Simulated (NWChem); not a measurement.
**O3 (ozone) at SVWN5/def2-SVP**

We compute energy and forces of O3 (ozone). 

The results are computed with NWChem 7.3.0.

**Experimental background.**

From NIST CCCBDB, for the gas: dipole moment 0.53 D.

The results are compared with them further down.

**1. Starting point**

O3 has 3 atoms, charge 0, and is taken as a singlet. SMILES: `O=[O+][O-]`. The shape is that of a PBE0-D4/def2-TZVP optimisation.

Bond lengths: O1–O2 1.238 Å, O2–O3 1.238 Å. Angles: O1–O2–O3 118.4°.

**2. Energy and gradient at SVWN5/def2-SVP**

calc.nw reads:

```
start calc
title "O3 gradient"
memory 2200 mb
geometry units angstroms noautosym nocenter noautoz
  O        0.848700      -0.535900       0.409500
  O       -0.228900      -0.317600      -0.159400
  O       -0.619800       0.853500      -0.250100
end
basis spherical bse
  O library def2-SVP
end
dft
  xc slater vwn_5
  grid xfine
  convergence energy 1e-08
  maxiter 100
  mulliken
  noprint "final vectors analysis"
end
task dft gradient
```

Command:

```
$ nwchem calc.nw > calc.out
```

Log:

```text
[...]
          Wavefunction type:  closed shell.
          No. of atoms     :     3
          No. of electrons :    24
[...]
          Charge           :     0
          Spin multiplicity:     1
[...]
          AO basis - number of functions:    42
[...]
              XC Information
              --------------
                        Slater Exchange Functional  1.000 local
                      VWN V Correlation Functional  1.000 local
[...]
 d= 0,ls=0.0,diis     1   -223.4663308404 -2.94D+02  4.91D-02  2.54D+00     0.4
[...]
 d= 0,ls=0.0,diis    12   -223.6792146128 -1.09D-10  3.86D-08  6.18D-12     2.8
         Total DFT energy =     -223.679214612778
      One electron energy =     -448.693719375375
           Coulomb energy =      178.327898608419
    Exchange-Corr. energy =      -23.955047290953
 Nuclear repulsion energy =       70.641653445132
[...]
      Total Density - Mulliken Population Analysis
     ---------------------------------------------
    Atom       Charge   Shell Charges
 -----------   ------   -------------------------------------------------------
    1 O    8     8.10   1.99  1.13  0.81  2.73  1.42  0.03
    2 O    8     7.81   1.99  1.16  0.65  2.75  1.20  0.07
    3 O    8     8.10   1.99  1.13  0.81  2.73  1.42  0.03
[...]
  wavefunction    = closed shell
                         DFT ENERGY GRADIENTS
    atom               coordinates                        gradient
                 x          y          z           x          y          z
   1 O       1.603810  -1.012704   0.773843   -0.010598   0.003258  -0.005477
   2 O      -0.432558  -0.600177  -0.301222    0.005799   0.008055   0.004039
   3 O      -1.171252   1.612881  -0.472620    0.004799  -0.011313   0.001438
[...]
```

Run time: 4.2 s. Hardware: 1 thread of Intel Xeon Platinum 8259CL at 2.50GHz (Skylake/Cascade Lake), shared host; peak memory 0.12 GiB.

**3. Summary of results**

Level: SVWN5/def2-SVP.

```
                quantity          value
            total energy  -223.67921 Eh
           dipole moment         0.60 D
largest force on an atom     0.636 eV/Å
```

**Reading.** Mulliken charges run from -0.10 on O1 to +0.19 on O2. The largest force is 0.64 eV/Å: the shape isn't a stationary point for this species at this level. The measured dipole moment is 0.53 D (NIST CCCBDB); the computed value is 0.07 D (13 %) too high.
